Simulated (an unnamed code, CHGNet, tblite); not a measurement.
# Rock-salt LiF, equilibrium lattice constant a

Reference value: 3.972 Å (measured, static lattice: zero-point anharmonic expansion removed, sources range from 3.964 to 3.974; as tabulated in Mejia-Rodriguez and Trickey (2018), arXiv:1807.09216).

Which of these levels comes closest to the reference?
A) GFN1-xTB (tblite)
B) PBE (unnamed code)
C) HSE06 (unnamed code)
D) CHGNet-r²SCAN (CHGNet)

D, CHGNet-r²SCAN (CHGNet)

| level (code) | value (Å) | error (%) |
|---|---|---|
| GFN1-xTB (tblite) | 4.146 | +4.38 |
| CHGNet-r²SCAN (CHGNet) | 3.977 | +0.13 |
| PBE (unnamed code) | 4.068 | +2.42 |
| HSE06 (unnamed code) | 4.011 | +0.98 |

Of these levels CHGNet-r²SCAN (+0.13 %) comes nearest. GFN1-xTB (+4.38 %) misses by most. Within 2 %: CHGNet-r²SCAN, HSE06.

GFN1-xTB: the method was fitted mainly to molecules. GFN1-xTB: this level gives the solid a gap of only about 1.5 eV, against 11.5 eV with HSE06. GFN1-xTB: the run uses a supercell at the zone centre in place of a k mesh. Cutoffs and k meshes differ between the levels. The unnamed code's density-functional and Hartree–Fock values are scalar-relativistic unless marked +SOC, with PAW data made under PBE.

Machine-learned potentials (CHGNet-r²SCAN) are trained on DFT data, which may include these solids.

Differences are worked out from the printed values.
